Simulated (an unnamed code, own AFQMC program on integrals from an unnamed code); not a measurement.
# AlN+ (doublet): AFQMC on the coupled-cluster ladder, 6-31G

Aim: compute AlN+ (doublet) with auxiliary-field quantum Monte Carlo on the same integrals as coupled cluster, and set the energies side by side.

Program: unnamed code, Gaussian basis, and an in-house AFQMC program on its integrals; all values are calculated. Level of theory: 6-31G, frozen cores. These are calculated values, not measurements.

The runs, in order: Full CI; PBE (unrestricted); r2SCAN (unrestricted); PBE0 (unrestricted); B3LYP (unrestricted); wB97M-V (unrestricted); B2PLYP (unrestricted); CCSD(T) on UHF; Full CI; Full CI (quartet); CCSDT(Q) on UHF; CCSDTQ on UHF; Phaseless AFQMC, CISD trial on UHF; Phaseless AFQMC, CISD trial on UHF.

3 further runs of the same task are left out: 1 for a known fault of the program, 2 that didn't finish.

## Step 1: What is computed

The geometry is a PBE0/def2-TZVP stationary point (not a proven minimum) of the parent state, kept for this charge and spin.

2 atoms, charge 1, spin multiplicity 2.

Atoms are counted from 1 here; the program's logs count them from 0.

Bond lengths: Al1–N2 1.668 Å.

## Step 2: Full CI

in.yaml reads:

```yaml
crystal:
  periodic: [false, false, false]
  atoms:
    - {symbol: Al, position_ang: [0.000000, 0.000000, 0.000000]}
    - {symbol: N, position_ang: [0.000000, 0.000000, 1.668087]}
basis:
  gaussian: {orbitals: 6-31G}
total_charge: 1
magnetization: {spin_polarized: false, initial_magnetization: 1}
correlation: {method: fci, electrons: outside_noble_gas}
```

On the command line:

```bash
$ dft run in.yaml --threads 1 --pin off --events-out ev --progress --plain --max-ram 1843MiB
```

The program printed (excerpt; [...] marks lines left out):

```text
Functional definition: HF
  name "HF"
  cite "Fock, Z. Phys. 61, 126 (1930) doi:10.1007/BF01340294"
  parent pbe
[...]
453 factors; integrals over basis functions are off by at most 8.0e-8 eV
[...]
mean field -8050.15925228 eV, -295.8378959275 hartree, gradient 1.8e-6 eV, S^2 0.750000; 13 other end points of the search recorded, 0 dependent functions left out
[...]
determinant -8050.15925228 eV, -295.8378959275 hartree, with singles and doubles -8054.62264994 eV, -296.0019227658 hartree
determinant -8049.78736437 eV, -295.8242292988 hartree, with singles and doubles -8052.77103540 eV, -295.9338771867 hartree
determinant -8047.96754293 eV, -295.7573520943 hartree, with singles and doubles -8051.75975808 eV, -295.8967134306 hartree
determinant -8047.72924366 eV, -295.7485947577 hartree, with singles and doubles -8050.44101057 eV, -295.8482503537 hartree
determinant -8050.15925228 eV, -295.8378959275 hartree, with singles and doubles -8054.64583742 eV, -296.0027748903 hartree
unrestricted determinant -8052.12851273 eV, -295.9102649140 hartree, S^2 1.7792
6 core orbitals not correlated: weight in the atoms' cores, before any rotation towards them, 1.000 or more for the frozen orbitals, at most 0.000 for the correlated occupied ones
reference -8050.15925228 eV, -295.8378959275 hartree; 4, 3 occupied and 12, 13 virtual orbitals, 453 factors
state -8054.94111086 eV, -296.0136259891 hartree
Total energy: -8054.94111086 eV, -296.0136259891 hartree
```

Run time: 4 s. Hardware: 1 thread of Arm Neoverse V1, shared host.

From the report: 254,800 determinants, symmetry B2.

## Step 3: PBE (unrestricted)

Edit in.yaml of step 2 so:

```diff
@@ -8,3 +8,4 @@
 total_charge: 1
-magnetization: {spin_polarized: false, initial_magnetization: 1}
-correlation: {method: fci, electrons: outside_noble_gas}
+magnetization: {spin_polarized: true, initial_magnetization: 1}
+hamiltonian: {xc: {name: PBE}}
+output: {orbitals: {seedname: orbitals}}
```

The command is unchanged.

The program printed (excerpt; [...] marks lines left out):

```text
Functional definition: PBE
  name "PBE"
  cite "Perdew, Burke & Ernzerhof, Phys. Rev. Lett. 77, 3865 (1996) doi:10.1103/PhysRevLett.77.3865"
  parent pbe
[...]
271 factors; integrals over basis functions are off by at most 1.1e-4 eV
[...]
mean field -8066.65076503 eV, -296.4439478425 hartree, gradient 1.5e-5 eV, S^2 1.316507; 15 other end points of the search recorded, 0 dependent functions left out
reference -8066.65080126 eV, -296.4439491742 hartree; 10, 9 occupied and 12, 13 virtual orbitals, 271 factors
Total energy: -8066.65080126 eV, -296.4439491742 hartree
```

It took 3 s on 1 thread of Arm Neoverse V1, shared host.

From the report: ⟨S²⟩ of the determinant 1.317 (pure doublet: 0.75). The determinant is far from a pure spin state, so its energy mixes those of several spin states (harmless only where they are near-degenerate, as at dissociation).

## Step 4: r2SCAN (unrestricted)

Edit in.yaml of step 3 so:

```diff
@@ -9,3 +9,2 @@
 magnetization: {spin_polarized: true, initial_magnetization: 1}
-hamiltonian: {xc: {name: PBE}}
-output: {orbitals: {seedname: orbitals}}
+hamiltonian: {xc: {name: r2SCAN}}
```

The command is unchanged.

The program printed (excerpt; [...] marks lines left out):

```text
Functional definition: r2SCAN
  name "r2SCAN"
  cite "Furness, Kaplan, Ning, Perdew & Sun, J. Phys. Chem. Lett. 11, 8208 (2020) doi:10.1021/acs.jpclett.0c02405"
  cite "Furness, Kaplan, Ning, Perdew & Sun, J. Phys. Chem. Lett. 11, 9248 (2020) doi:10.1021/acs.jpclett.0c03077"
  parent r2scan
[...]
271 factors; integrals over basis functions are off by at most 1.1e-4 eV
[...]
mean field -8070.46194396 eV, -296.5840060849 hartree, gradient 5.3e-6 eV, S^2 1.405304; 8 other end points of the search recorded, 0 dependent functions left out
reference -8070.46195936 eV, -296.5840066509 hartree; 10, 9 occupied and 12, 13 virtual orbitals, 271 factors
Total energy: -8070.46195936 eV, -296.5840066509 hartree
```

Run time: 7 s. Hardware: 1 thread of Arm Neoverse V1, shared host.

From the report: ⟨S²⟩ of the determinant 1.405 (pure doublet: 0.75). The determinant is far from a pure spin state, so its energy mixes those of several spin states (harmless only where they are near-degenerate, as at dissociation).

## Step 5: PBE0 (unrestricted)

Edit in.yaml of step 4 so:

```diff
@@ -9,2 +9,3 @@
 magnetization: {spin_polarized: true, initial_magnetization: 1}
-hamiltonian: {xc: {name: r2SCAN}}
+hamiltonian: {xc: {name: PBE0}}
+output: {orbitals: {seedname: orbitals}}
```

The command is unchanged.

The program printed (excerpt; [...] marks lines left out):

```text
Functional definition: PBE0
  name "PBE0"
  cite "Adamo & Barone, J. Chem. Phys. 110, 6158 (1999) doi:10.1063/1.478522"
  cite "Perdew, Burke & Ernzerhof, Phys. Rev. Lett. 77, 3865 (1996) doi:10.1103/PhysRevLett.77.3865"
  parent pbe
[...]
271 factors; integrals over basis functions are off by at most 1.1e-4 eV
[...]
mean field -8067.12011685 eV, -296.4611962039 hartree, gradient 3.6e-6 eV, S^2 1.609260; 6 other end points of the search recorded, 0 dependent functions left out
reference -8067.12014408 eV, -296.4611972046 hartree; 10, 9 occupied and 12, 13 virtual orbitals, 271 factors
Total energy: -8067.12014408 eV, -296.4611972046 hartree
```

It took 2.4 s on 1 thread of Arm Neoverse V1, shared host.

From the report: ⟨S²⟩ of the determinant 1.609 (pure doublet: 0.75). The determinant is far from a pure spin state, so its energy mixes those of several spin states (harmless only where they are near-degenerate, as at dissociation).

## Step 6: B3LYP (unrestricted)

Edit in.yaml of step 5 so:

```diff
@@ -9,3 +9,2 @@
 magnetization: {spin_polarized: true, initial_magnetization: 1}
-hamiltonian: {xc: {name: PBE0}}
-output: {orbitals: {seedname: orbitals}}
+hamiltonian: {xc: {name: B3LYP}}
```

The command is unchanged.

The program printed (excerpt; [...] marks lines left out):

```text
Functional definition: B3LYP
  name "B3LYP"
  cite "Stephens, Devlin, Chabalowski & Frisch, J. Phys. Chem. 98, 11623 (1994) doi:10.1021/j100096a001"
  cite "Becke, Phys. Rev. A 38, 3098 (1988) doi:10.1103/PhysRevA.38.3098"
  cite "Lee, Yang & Parr, Phys. Rev. B 37, 785 (1988) doi:10.1103/PhysRevB.37.785"
  cite "Vosko, Wilk & Nusair, Can. J. Phys. 58, 1200 (1980) doi:10.1139/p80-159"
[...]
271 factors; integrals over basis functions are off by at most 1.1e-4 eV
[...]
mean field -8072.53388862 eV, -296.6601486469 hartree, gradient 1.2e-5 eV, S^2 1.508019; 8 other end points of the search recorded, 0 dependent functions left out
reference -8072.53407038 eV, -296.6601553262 hartree; 10, 9 occupied and 12, 13 virtual orbitals, 271 factors
Total energy: -8072.53407038 eV, -296.6601553262 hartree
```

Run time: 2.4 s. Hardware: 1 thread of Arm Neoverse V1, shared host.

From the report: ⟨S²⟩ of the determinant 1.508 (pure doublet: 0.75). The determinant is far from a pure spin state, so its energy mixes those of several spin states (harmless only where they are near-degenerate, as at dissociation).

## Step 7: wB97M-V (unrestricted)

Edit in.yaml of step 6 so:

```diff
@@ -9,2 +9,3 @@
 magnetization: {spin_polarized: true, initial_magnetization: 1}
-hamiltonian: {xc: {name: B3LYP}}
+hamiltonian: {xc: {name: wB97M-V}}
+output: {orbitals: {seedname: orbitals}}
```

Launched as before.

The program printed (excerpt; [...] marks lines left out):

```text
Functional definition: wB97M-V
  name "wB97M-V"
  cite "Mardirossian & Head-Gordon, J. Chem. Phys. 144, 214110 (2016) doi:10.1063/1.4952647"
  cite "Becke, J. Chem. Phys. 107, 8554 (1997) doi:10.1063/1.475007"
  cite "Vydrov & Van Voorhis, J. Chem. Phys. 133, 244103 (2010) doi:10.1063/1.3521275"
  # Of w^i u^j: cxij and so on, Table III.
[...]
  gx(w, u) = 1 - cx + cx01*u + cx10*w
  gss(w, u) = css00 + css04*u^4 + css10*w + css20*w^2 + css43*w^4*u^3
  gos(w, u) = cos00 + cos10*w + (cos20 + cos21*u)*w^2 + (cos60 + cos61*u)*w^6
[...]
      + integral(e_c_pw_mod_opposite_spin*gos(b97_w_opposite, b97_u_opposite)) + vv10(b, c)
271 factors; integrals over basis functions are off by at most 1.1e-4 eV
108 factors; integrals over basis functions are off by at most 1.8e-6 eV
[...]
mean field -8071.15657135 eV, -296.6095331709 hartree, gradient 3.2e-6 eV, S^2 1.553093; 6 other end points of the search recorded, 0 dependent functions left out
reference -8071.15661110 eV, -296.6095346314 hartree; 10, 9 occupied and 12, 13 virtual orbitals, 271 factors
Total energy: -8071.15661110 eV, -296.6095346314 hartree
```

Wall time 10 s (1 thread of Arm Neoverse V1, shared host).

From the report: ⟨S²⟩ of the determinant 1.553 (pure doublet: 0.75). The determinant is far from a pure spin state, so its energy mixes those of several spin states (harmless only where they are near-degenerate, as at dissociation).

## Step 8: B2PLYP (unrestricted)

Edit in.yaml of step 7 so:

```diff
@@ -9,3 +9,3 @@
 magnetization: {spin_polarized: true, initial_magnetization: 1}
-hamiltonian: {xc: {name: wB97M-V}}
-output: {orbitals: {seedname: orbitals}}
+hamiltonian: {xc: {name: B2PLYP}}
+correlation: {electrons: outside_noble_gas}
```

The command is unchanged.

The program printed (excerpt; [...] marks lines left out):

```text
Functional definition: B2PLYP
  name "B2PLYP"
  cite "Grimme, J. Chem. Phys. 124, 034108 (2006) doi:10.1063/1.2148954"
  cite "Becke, Phys. Rev. A 38, 3098 (1988) doi:10.1103/PhysRevA.38.3098"
  cite "Lee, Yang & Parr, Phys. Rev. B 37, 785 (1988) doi:10.1103/PhysRevB.37.785"
[...]
271 factors; integrals over basis functions are off by at most 1.1e-4 eV
[...]
mean field -8066.31664086 eV, -296.4316690057 hartree, gradient 7.9e-7 eV, S^2 1.758742; 8 other end points of the search recorded, 0 dependent functions left out
6 core orbitals not correlated: weight in the atoms' cores, before any rotation towards them, 1.000 or more for the frozen orbitals, at most 0.000 for the correlated occupied ones
reference -8066.31675562 eV, -296.4316732233 hartree; 4, 3 occupied and 12, 13 virtual orbitals, 271 factors
second order -2.40549867 eV of doubles, -0.00000000 eV of singles
Total energy: -8066.96624027 eV, -296.4555413437 hartree
```

Wall time 4.2 s (1 thread of Arm Neoverse V1, shared host).

From the report: ⟨S²⟩ of the determinant 1.759 (pure doublet: 0.75). The determinant is far from a pure spin state, so its energy mixes those of several spin states (harmless only where they are near-degenerate, as at dissociation).

## Step 9: CCSD(T) on UHF

Edit in.yaml of step 8 so:

```diff
@@ -9,3 +9,2 @@
 magnetization: {spin_polarized: true, initial_magnetization: 1}
-hamiltonian: {xc: {name: B2PLYP}}
-correlation: {electrons: outside_noble_gas}
+correlation: {method: ccsd_t, electrons: outside_noble_gas, hamiltonian_folder: ham}
```

Same command.

The program printed (excerpt; [...] marks lines left out):

```text
Functional definition: HF
  name "HF"
  cite "Fock, Z. Phys. 61, 126 (1930) doi:10.1007/BF01340294"
  parent pbe
[...]
271 factors; integrals over basis functions are off by at most 1.1e-4 eV
[...]
mean field -8052.17701783 eV, -295.9120474436 hartree, gradient 3.0e-6 eV, S^2 1.759925; 20 other end points of the search recorded, 0 dependent functions left out
determinant -8052.17701783 eV, -295.9120474436 hartree, with singles and doubles -8054.43124158 eV, -295.9948886385 hartree
determinant -8052.12835287 eV, -295.9102590392 hartree, with singles and doubles -8054.58467425 eV, -296.0005271851 hartree
determinant -8051.47756570 eV, -295.8863430520 hartree, with singles and doubles -8054.10753286 eV, -295.9829925626 hartree
determinant -8051.07873250 eV, -295.8716862023 hartree, with singles and doubles -8054.21973973 eV, -295.9871160890 hartree
[...]
determinant -8051.47756570 eV, -295.8863430520 hartree, with singles and doubles -8054.39668189 eV, -295.9936185932 hartree
determinant -8051.07873250 eV, -295.8716862023 hartree, with singles and doubles -8054.51830716 eV, -295.9980882395 hartree
determinant -8050.15738146 eV, -295.8378271758 hartree, with singles and doubles -8054.63782350 eV, -296.0024803840 hartree
6 core orbitals not correlated: weight in the atoms' cores, before any rotation towards them, 1.000 or more for the frozen orbitals, at most 0.000 for the correlated occupied ones
reference -8052.12835287 eV, -295.9102590392 hartree; 4, 3 occupied and 12, 13 virtual orbitals, 271 factors
second order -1.86353988 eV of doubles, -0.00000000 eV of singles
cycle   1  -2.55727777 eV  change    1.6e-7 eV  update   2.6e-6
perturbative correction -0.12229339 eV, -0.0044941991 hartree
WARN: the results are in doubt because among natural orbitals full CI differs from the method by -0.092 eV
Total energy: -8054.80792403 eV, -296.0087314630 hartree
In doubt: among natural orbitals full CI differs from the method by -0.092 eV
```

Wall time 2.1 s (1 thread of Arm Neoverse V1, shared host).

From the report: ⟨S²⟩ of the determinant 1.779 (pure doublet: 0.75); correlation -2.6796 eV; T1 0.083; largest double amplitude 0.22. The determinant is far from a pure spin state, so its energy mixes those of several spin states (harmless only where they are near-degenerate, as at dissociation). The program marks this result as in doubt; its last lines say why.

This run also writes the integrals to the folder ham.

## Step 10: Full CI

in.yaml reads:

```yaml
hamiltonian:
  integrals:
    folder: ../ham
correlation: {method: fci}
```

Launched as before.

The program printed:

```text
Functional definition: HF
  name "HF"
  cite "Fock, Z. Phys. 61, 126 (1930) doi:10.1007/BF01340294"
  parent pbe
  exchange = exact_x
  correlation = 0
reference -8052.12835287 eV, -295.9102590392 hartree; 4, 3 occupied and 12, 13 virtual orbitals, 271 factors
state -8055.11035455 eV, -296.0198455798 hartree
Total energy: -8055.11035455 eV, -296.0198455798 hartree
```

Run time: 8.5 s. Hardware: 1 thread of Arm Neoverse V1, shared host.

From the report: 255,232 determinants.

## Step 11: Full CI (quartet)

in.yaml reads:

```yaml
crystal:
  periodic: [false, false, false]
  atoms:
    - {symbol: Al, position_ang: [0.000000, 0.000000, 0.000000]}
    - {symbol: N, position_ang: [0.000000, 0.000000, 1.668087]}
basis:
  gaussian: {orbitals: 6-31G}
total_charge: 1
magnetization: {spin_polarized: false, initial_magnetization: 3}
correlation: {method: fci, electrons: outside_noble_gas}
```

The command is unchanged.

The program printed (excerpt; [...] marks lines left out):

```text
Functional definition: HF
  name "HF"
  cite "Fock, Z. Phys. 61, 126 (1930) doi:10.1007/BF01340294"
  parent pbe
[...]
454 factors; integrals over basis functions are off by at most 6.2e-8 eV
[...]
mean field -8052.43197593 eV, -295.9214169810 hartree, gradient 6.1e-6 eV, S^2 3.750000; 9 other end points of the search recorded, 0 dependent functions left out
[...]
determinant -8052.43197593 eV, -295.9214169810 hartree, with singles and doubles -8055.00125612 eV, -296.0158362866 hartree
determinant -8051.50138796 eV, -295.8872185038 hartree, with singles and doubles -8053.79064603 eV, -295.9713471863 hartree
6 core orbitals not correlated: weight in the atoms' cores, before any rotation towards them, 1.000 or more for the frozen orbitals, at most 0.000 for the correlated occupied ones
reference -8052.43197593 eV, -295.9214169810 hartree; 5, 2 occupied and 11, 14 virtual orbitals, 454 factors
state -8055.11313040 eV, -296.0199475906 hartree
Total energy: -8055.11313040 eV, -296.0199475906 hartree
```

Run time: 2.3 s. Hardware: 1 thread of Arm Neoverse V1, shared host.

From the report: 132,480 determinants, symmetry A2.

## Step 12: CCSDT(Q) on UHF

Edit in.yaml of step 11 so:

```diff
@@ -8,3 +8,3 @@
 total_charge: 1
-magnetization: {spin_polarized: false, initial_magnetization: 3}
-correlation: {method: fci, electrons: outside_noble_gas}
+magnetization: {spin_polarized: true, initial_magnetization: 1}
+correlation: {method: ccsdt_q, electrons: outside_noble_gas}
```

The command is unchanged.

The program printed (excerpt; [...] marks lines left out):

```text
Functional definition: HF
  name "HF"
  cite "Fock, Z. Phys. 61, 126 (1930) doi:10.1007/BF01340294"
  parent pbe
[...]
453 factors; integrals over basis functions are off by at most 8.0e-8 eV
[...]
mean field -8052.17715659 eV, -295.9120525430 hartree, gradient 2.9e-6 eV, S^2 1.759925; 20 other end points of the search recorded, 0 dependent functions left out
determinant -8052.17715659 eV, -295.9120525430 hartree, with singles and doubles -8054.43138425 eV, -295.9948938815 hartree
determinant -8052.12851273 eV, -295.9102649142 hartree, with singles and doubles -8054.58482611 eV, -296.0005327659 hartree
determinant -8051.47770519 eV, -295.8863481783 hartree, with singles and doubles -8054.10768281 eV, -295.9829980731 hartree
determinant -8051.07889250 eV, -295.8716920821 hartree, with singles and doubles -8054.21989208 eV, -295.9871216877 hartree
[...]
determinant -8051.47770519 eV, -295.8863481783 hartree, with singles and doubles -8054.39682684 eV, -295.9936239200 hartree
determinant -8051.07889250 eV, -295.8716920821 hartree, with singles and doubles -8054.51845864 eV, -295.9980938061 hartree
determinant -8050.15752642 eV, -295.8378325031 hartree, with singles and doubles -8054.63797562 eV, -296.0024859743 hartree
6 core orbitals not correlated: weight in the atoms' cores, before any rotation towards them, 1.000 or more for the frozen orbitals, at most 0.000 for the correlated occupied ones
reference -8052.12851273 eV, -295.9102649142 hartree; 4, 3 occupied and 12, 13 virtual orbitals, 453 factors
second order -1.86353688 eV of doubles, -0.00000000 eV of singles
cycle   1  -2.07355311 eV  change   -2.1e-1 eV  update   7.5e-2
[...]
cycle  34  -2.78431012 eV  change    3.2e-7 eV  update   3.3e-7
perturbative correction -0.04204622 eV, -0.0015451701 hartree
Total energy: -8054.95486908 eV, -296.0141315940 hartree
```

Wall time 5.5 s (1 thread of Arm Neoverse V1, shared host).

From the report: ⟨S²⟩ of the determinant 1.779 (pure doublet: 0.75); correlation -2.8264 eV; T1 0.110; largest double amplitude 0.35. The determinant is far from a pure spin state, so its energy mixes those of several spin states (harmless only where they are near-degenerate, as at dissociation).

## Step 13: CCSDTQ on UHF

Edit in.yaml of step 12 so:

```diff
@@ -9,2 +9,2 @@
 magnetization: {spin_polarized: true, initial_magnetization: 1}
-correlation: {method: ccsdt_q, electrons: outside_noble_gas}
+correlation: {method: ccsdtq, electrons: outside_noble_gas}
```

Launched as before.

The program printed (excerpt; [...] marks lines left out):

```text
Functional definition: HF
  name "HF"
  cite "Fock, Z. Phys. 61, 126 (1930) doi:10.1007/BF01340294"
  parent pbe
[...]
453 factors; integrals over basis functions are off by at most 8.0e-8 eV
[...]
mean field -8052.17715659 eV, -295.9120525430 hartree, gradient 2.9e-6 eV, S^2 1.759925; 20 other end points of the search recorded, 0 dependent functions left out
determinant -8052.17715659 eV, -295.9120525430 hartree, with singles and doubles -8054.43138425 eV, -295.9948938815 hartree
determinant -8052.12851273 eV, -295.9102649142 hartree, with singles and doubles -8054.58482611 eV, -296.0005327659 hartree
determinant -8051.47770519 eV, -295.8863481783 hartree, with singles and doubles -8054.10768281 eV, -295.9829980731 hartree
determinant -8051.07889250 eV, -295.8716920821 hartree, with singles and doubles -8054.21989208 eV, -295.9871216877 hartree
[...]
determinant -8052.12851273 eV, -295.9102649142 hartree, with singles and doubles -8054.68578240 eV, -296.0042428413 hartree
determinant -8051.47770519 eV, -295.8863481783 hartree, with singles and doubles -8054.39682684 eV, -295.9936239200 hartree
determinant -8051.07889250 eV, -295.8716920821 hartree, with singles and doubles -8054.51845864 eV, -295.9980938061 hartree
determinant -8050.15752642 eV, -295.8378325031 hartree, with singles and doubles -8054.63797562 eV, -296.0024859743 hartree
6 core orbitals not correlated: weight in the atoms' cores, before any rotation towards them, 1.000 or more for the frozen orbitals, at most 0.000 for the correlated occupied ones
reference -8052.12851273 eV, -295.9102649142 hartree; 4, 3 occupied and 12, 13 virtual orbitals, 453 factors
second order -1.86353688 eV of doubles, -0.00000000 eV of singles
cycle   1  -2.07355311 eV  change   -2.1e-1 eV  update   7.5e-2
[...]
cycle   7  -2.81081924 eV  change    1.4e-7 eV  update   5.9e-8
Total energy: -8054.93933198 eV, -296.0135606162 hartree
```

Run time: 35 s. Hardware: 1 thread of Arm Neoverse V1, shared host.

From the report: ⟨S²⟩ of the determinant 1.779 (pure doublet: 0.75); correlation -2.8108 eV; T1 0.114; largest double amplitude 0.37. The determinant is far from a pure spin state, so its energy mixes those of several spin states (harmless only where they are near-degenerate, as at dissociation).

[end of part 1 of 2]
